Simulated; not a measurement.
With r²SCAN in a plane-wave PAW code, GaS in the hexagonal phase (P6_3/mmc; Ga on 4f, S on 4f) relaxes to a = 3.594 Å, c = 16.125 Å. Ga has 3 nearest neighbours from 2.33 Å (trigonal pyramidal); S has 3 nearest neighbours from 2.33 Å (trigonal pyramidal). Against the elements it lies at -0.78 eV/atom, with no fitted shifts.

It is gapped at this level: 2.12 eV (indirect). The valence maximum lies at Γ and the conduction minimum at M (3 equivalent valleys).

Measured, for comparison: gap (eV) 2.50 [compiled measured gap; temperature not stated; as given in Manish Kothakonda, Aaron D. Kaplan, Eric B. Isaacs et al., ACS Materials Au (2022), arXiv:2208.02841] against 2.12 (no spin–orbit coupling). The calculation is for a static lattice.

The cell was relaxed with r²SCAN under the symmetry of its start. A crystal of weakly bound layers computed without a dispersion correction: the cell and the soft elastic constants depend strongly on that. The references are the lowest solids computed at this level, not always the standard phases. Scalar-relativistic: spin–orbit coupling is off unless named, which matters more the heavier the elements.

Potentials: the later of the program's two PAW sets.
